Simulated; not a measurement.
System: PtS (P4₂/mmc, No. 131). Method: PBEsol (plane waves, PAW).

Run with plane-wave cutoff 520 eV, 10×10×6 k mesh (along the axes of the cell as run), Fermi–Dirac smearing 0.01 eV, scalar-relativistic PAW data made under PBE.

Cell (measured lattice):

Space group P4₂/mmc (No. 131); a = 3.470 Å, b = 3.470 Å, c = 6.100 Å, α = 90.00°, β = 90.00°, γ = 90.00°

| atom | site | symmetry | x | y | z |
|---|---|---|---|---|---|
| Pt | 2c | mmm. | 0.0000 | 0.5000 | 0.0000 |
| S | 2e | -4m2 | 0.0000 | 0.0000 | 0.2500 |

**Question.** Give the computed band gap and direct gap at Γ.

**Answer.** 
band gap: 0.48 eV
direct gap at Γ: 5.00 eV

Measured, for comparison: band gap 0.8 eV (room temperature, no zero-point or thermal correction; as tabulated in Setten et al. (2017), arXiv:1709.07349).

Note: cell and atoms aren't relaxed at this level (pressure -0.7 GPa).

Spin–orbit coupling is not included.

The computed numbers hold no vibrational or temperature effects.

Computing time: around 21 core-seconds (rough).
